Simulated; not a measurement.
For rhombohedral A7 Bi, PBE+SOC (plane waves, PAW) gives:

* **lattice parameter a**: 4.638 Å
* **lattice parameter c**: 12.349 Å

Problem. What does Hartree–Fock (plane waves, PAW) give for the same quantities?

Solution. 
- lattice constant a: 4.399 Å (decreases by 5.2 %)
- lattice parameter c: no sharp value. The bilayers come apart, and the relaxation stopped near 22.7 Å, where the pressure is only about 0.02 GPa and hardly changes with volume.

For comparison: lattice constant a 4.533 Å (measured, low temperature, zero-point motion not removed, hexagonal setting; as tabulated in Arnaud et al. (2016), arXiv:1602.08959); lattice parameter c 11.796 Å (measured, low temperature, zero-point motion not removed, hexagonal setting; as tabulated in Arnaud et al. (2016), arXiv:1602.08959).

Changes are worked out from the printed values.

Unless a cell is named, PBE+SOC is at its own relaxed cell (38.33 Å³/atom) and Hartree–Fock at the cell where its relaxation stopped (63.46 Å³/atom).

Levels without +SOC leave out spin–orbit coupling, which shifts energies and cells of such heavy elements.

Caveats: for a layered or molecular solid the relaxed cell lies over 5 % above the published volume, where the minimum can be shallow (PBE+SOC, Hartree–Fock); the cell comes from a level without a dispersion term, which matters for the spacing of layers, chains or molecules (PBE+SOC, Hartree–Fock). The program's density-functional and Hartree–Fock values are scalar-relativistic unless marked +SOC, with PAW data made under PBE.
